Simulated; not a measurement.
According to the unnamed program at the LDA level (PAW), Ni in the fcc (Cu type) structure (Fm-3m) relaxes to a = 3.424 Å. Ni has 12 nearest neighbours from 2.42 Å (cuboctahedral).

Electronic character: metallic (no gap). The magnetic state found is ferromagnetic.

Measured, for comparison: a (Å) 3.508 [static lattice; 0 K; as given in Daniel Mejia-Rodriguez, S. B. Trickey, Physical review. B. (2018), arXiv:1807.09216] against 3.424. The calculation is for a static lattice.

The cell was relaxed with LDA under the symmetry of its start. Spin order of the final state: ferromagnetic, chosen from 3 collinear starts compared on coarse meshes (ties went to the first, and starts can fall back to one state), not a proven ground state. Textbook magnetic order: ferromagnetic.

Potentials: the later of the program's two PAW sets.
